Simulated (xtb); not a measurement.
Relaxation of CH3 (intended: SMILES [CH3]; every atom displaced at random, sigma 0.30 A). Method: GFN2-xTB as run in xtb.

```bash
xtb start.xyz --gfn 2 --chrg 0 --uhf 1 --ohess vtight --cycles 600 --iterations 500
```

```xyz
4

C      0.137824     0.013899    -0.080632
H     -0.181947     1.092032    -0.977107
H      1.101843    -0.777302     0.581551
H     -1.057683    -0.328638     0.476325
```

Output:

```
   -------------------------------------------------
          |                Calculation Setup                |
           -------------------------------------------------

          program call               : xtb start.xyz --gfn 2 --chrg 0 --uhf 1 --ohess vtight --cycles 600 --iterations 500
          coordinate file            : start.xyz


molecular fragmentation (1/2 indicates fragments):
1211
# atoms in fragment 1/2:     3     1
 fragment masses (1/2) :       14.03        1.01
CMA distance (Bohr)    :   2.931
constraining FC (au)   :  0.0500

           -------------------------------------------------
          |                 G F N 2 - x T B                 |
           -------------------------------------------------

        Reference                      10.1021/acs.jctc.8b01176
      * Hamiltonian:
        H0-scaling (s, p, d)           1.850000    2.230000    2.230000
        zeta-weighting                 0.500000
      * Dispersion:
        s8                             2.700000
        a1                             0.520000
        a2                             5.000000
        s9                             5.000000
      * Repulsion:
        kExp                           1.500000    1.000000
        rExp                           1.000000
      * Coulomb:
        alpha                          2.000000
        third order                    shell-resolved
        anisotropic                    true
        a3                             3.000000
        a5                             4.000000
        cn-shift                       1.200000
        cn-exp                         4.000000
        max-rad                        5.000000


          ...................................................
          :                      SETUP                      :
          :.................................................:
          :  # basis functions                   7          :
          :  # atomic orbitals                   7          :
          :  # shells                            5          :
          :  # electrons                         7          :
          :  max. iterations                   500          :
          :  Hamiltonian                  GFN2-xTB          :
          :  restarted?                      false          :
          :  GBSA solvation                  false          :
          :  PC potential                    false          :
          :  electronic temp.          300.0000000     K    :
          :  accuracy                    1.0000000          :
          :  -> integral cutoff          0.2500000E+02      :
          :  -> integral neglect         0.1000000E-07      :
          :  -> SCF convergence          0.1000000E-05 Eh   :
          :  -> wf. convergence          0.1000000E-03 e    :
          :  Broyden damping             0.4000000          :
          :  net charge                          0          :
          :  unpaired electrons                  1          :
          ...................................................

 iter      E             dE          RMSdq      gap      omega  full diag
   1     -3.3997475 -0.339975E+01  0.581E+00    2.40       0.0  T
   2     -3.4318885 -0.321410E-01  0.345E+00    3.35       1.0  T
   3     -3.4341923 -0.230384E-02  0.184E+00    2.85       1.0  T
   4     -3.4350872 -0.894826E-03  0.276E-01    2.86       1.0  T
   5     -3.4349453  0.141821E-03  0.247E-01    2.72       1.0  T
   6     -3.4351387 -0.193357E-03  0.343E-02    2.79       1.5  T
   7     -3.4351419 -0.322278E-05  0.907E-03    2.78       5.5  T
   8     -3.4351420 -0.120205E-06  0.104E-03    2.78      48.1  T
   9     -3.4351420 -0.239417E-08  0.352E-04    2.78     142.0  T
  10     -3.4351420 -0.311764E-09  0.537E-05    2.78     930.4  T

   *** convergence criteria satisfied after 10 iterations ***

         #    Occupation            Energy/Eh            Energy/eV
      -------------------------------------------------------------
         1        2.0000           -0.5315629             -14.4646
         2        2.0000           -0.4553757             -12.3914
         3        2.0000           -0.4283903             -11.6571
         4        1.0000           -0.3240108              -8.8168 (HOMO)
         5                         -0.2217848              -6.0351 (LUMO)
         6                         -0.0777039              -2.1144
         7                         -0.0443944              -1.2080
      -------------------------------------------------------------
                  HL-Gap            0.1022260 Eh            2.7817 eV
             Fermi-level           -0.3245492 Eh           -8.8314 eV


         :::::::::::::::::::::::::::::::::::::::::::::::::::::
         ::                     SUMMARY                     ::
         :::::::::::::::::::::::::::::::::::::::::::::::::::::
         :: total energy              -3.430934524270 Eh    ::
         :: gradient norm              0.164289823296 Eh/a0 ::
[...]
           -------------------------------------------------

    * Orbital Energies and Occupations

         #    Occupation            Energy/Eh            Energy/eV
      -------------------------------------------------------------
         1        2.0000           -0.5707020             -15.5296
         2        2.0000           -0.4734026             -12.8819
         3        2.0000           -0.4733779             -12.8813
         4        1.0000           -0.3317167              -9.0265 (HOMO)
         5                          0.1289262               3.5083 (LUMO)
         6                          0.2990171               8.1367
         7                          0.2992052               8.1418
      -------------------------------------------------------------
                  HL-Gap            0.4606428 Eh           12.5347 eV
             Fermi-level           -0.2519713 Eh           -6.8565 eV

     #   Z          covCN         q      C6AA      α(0)
     1   6 C        2.780    -0.151    31.876     9.247
     2   1 H        0.927     0.050     2.315     2.379
     3   1 H        0.927     0.050     2.315     2.379
     4   1 H        0.927     0.050     2.315     2.379

 Mol. C6AA /au·bohr⁶  :        104.181886
 Mol. C8AA /au·bohr⁸  :       2136.180504
 Mol. α(0) /au        :         16.385061


Wiberg/Mayer (AO) data.
largest (>0.10) Wiberg bond orders for each atom

 ---------------------------------------------------------------------------
     #   Z sym  total        # sym  WBO       # sym  WBO       # sym  WBO
 ---------------------------------------------------------------------------
     1   6 C    2.987 --     4 H    0.996     3 H    0.996     2 H    0.996
     2   1 H    0.997 --     1 C    0.996
     3   1 H    0.997 --     1 C    0.996
     4   1 H    0.997 --     1 C    0.996
 ---------------------------------------------------------------------------

Topologies differ in total number of bonds
Writing topology from bond orders to xtbtopo.mol

molecular dipole:
                 x           y           z       tot (Debye)
 q only:        0.000       0.003       0.003
   full:        0.001       0.008       0.008       0.029
molecular quadrupole (traceless):
                xx          xy          yy          xz          yz          zz
 q only:        0.150      -0.029      -0.056      -0.031      -0.228      -0.094
  q+dip:        0.608      -0.116      -0.227      -0.126      -0.927      -0.381
   full:        0.323      -0.062      -0.121      -0.067      -0.493      -0.203

           -------------------------------------------------
          |                Geometry Summary                 |
Refinement of some symmetry elements was terminated before convergence was reached.
Some symmetry elements may remain unidentified.
Molecule has the following symmetry elements: (C3) 3*(C2) (S3) 4*(sigma)
It seems to be the D3h point group
           -------------------------------------------------

      molecular mass/u    :       15.0345581
   center of mass at/Å    :       -0.0006499      -0.0050522      -0.0055231
  moments of inertia/u·Å² :        0.1722397E+01   0.1723107E+01   0.3444593E+01
rotational constants/cm⁻¹ :        0.9787309E+01   0.9783275E+01   0.4893940E+01

 * 3 selected distances

     #   Z          #   Z                                           value/Å
     1   6 C        2   1 H                                       1.0674186 (max)
     1   6 C        3   1 H                                       1.0673597 (min)
     1   6 C        4   1 H                                       1.0674186

 * 1 distinct bonds (by element types)

   Z      Z             #   av. dist./Å        max./Å        min./Å
   1 H    6 C           3     1.0673990     1.0674186     1.0673597

           -------------------------------------------------
          |               Frequency Printout                |
           -------------------------------------------------
 projected vibrational frequencies (cm⁻¹)
eigval :       -0.00    -0.00    -0.00     0.00     0.00     0.00
eigval :      493.38  1351.78  1352.11  3152.31  3245.26  3245.70
 reduced masses (amu)
   1:  2.26   2:  7.83   3:  9.66   4:  8.24   5:  3.08   6:  1.35   7:  3.22   8:  2.10
   9:  2.10  10:  1.01  11:  2.13  12:  2.13
 IR intensities (km·mol⁻¹)
   1:  0.01   2:  0.00   3:  0.00   4:  0.00   5:  0.00   6:  0.02   7: 76.91   8:  2.54
   9:  2.57  10:  0.01  11: 19.11  12: 19.06
 Raman intensities (Ä⁴*amu⁻¹)
   1:  0.00   2:  0.00   3:  0.00   4:  0.00   5:  0.00   6:  0.00   7:  0.00   8:  0.00
   9:  0.00  10:  0.00  11:  0.00  12:  0.00
 output can be read by thermo (or use thermo option).
 writing <g98.out> molden fake output.
 recommended (thermochemical) frequency scaling factor: 1.0
           -------------------------------------------------
          |             Thermodynamic Functions             |
           -------------------------------------------------

d3h symmetry found (for desy threshold:  0.10E+00) used in thermo

          ...................................................
          :                      SETUP                      :
          :.................................................:
          :  # frequencies                           6      :
          :  # imaginary freq.                       0      :
          :  linear?                             false      :
          :  only rotor calc.                    false      :
          :  symmetry                              d3h      :
          :  rotational number                       6      :
          :  scaling factor                  1.0000000      :
          :  rotor cutoff                   50.0000000 cm⁻¹ :
          :  imag. cutoff                  -20.0000000 cm⁻¹ :
          :.................................................:

    mode    ω/cm⁻¹     T·S(HO)/kcal·mol⁻¹    T·S(FR)/kcal·mol⁻¹   T·S(vib)
   ------------------------------------------------------------------------
   ------------------------------------------------------------------------

   temp. (K)  partition function   enthalpy   heat capacity  entropy
                                   cal/mol     cal/K/mol   cal/K/mol   J/K/mol
 298.15  VIB   1.11                  155.103      1.514      0.719
         ROT   40.7                  888.752      2.981     10.347
         INT   45.0                 1043.855      4.495     11.065
         TR   0.564E+26             1481.254      4.968     34.055
         TOT                        2525.1093     9.4630    45.1200   188.7819

       T/K    H(0)-H(T)+PV         H(T)/Eh          T*S/Eh         G(T)/Eh
   ------------------------------------------------------------------------
    298.15    0.402402E-02    0.332769E-01    0.214380E-01    0.118390E-01
   ------------------------------------------------------------------------

         :::::::::::::::::::::::::::::::::::::::::::::::::::::
         ::                  THERMODYNAMIC                  ::
         :::::::::::::::::::::::::::::::::::::::::::::::::::::
         :: total free energy          -3.551123919229 Eh   ::
         ::.................................................::
         :: total energy               -3.562962887245 Eh   ::
         :: zero point energy           0.029252900826 Eh   ::
         :: G(RRHO) w/o ZPVE           -0.017413932811 Eh   ::
         :: G(RRHO) contrib.            0.011838968015 Eh   ::
         :::::::::::::::::::::::::::::::::::::::::::::::::::::

optimized geometry written to: xtbopt.xyz


           -------------------------------------------------
          | TOTAL ENERGY               -3.562962887245 Eh   |
          | TOTAL ENTHALPY             -3.529685968562 Eh   |
          | TOTAL FREE ENERGY          -3.551123919229 Eh   |
          | GRADIENT NORM               0.000671556807 Eh/α |
          | HOMO-LUMO GAP              12.534728827136 eV   |
           -------------------------------------------------
```

xtb reports convergence, but the final gradient norm is 0.00067 Eh/bohr, above what vtight asks for. The structure is very close to the planar D3h minimum and has no imaginary frequency.
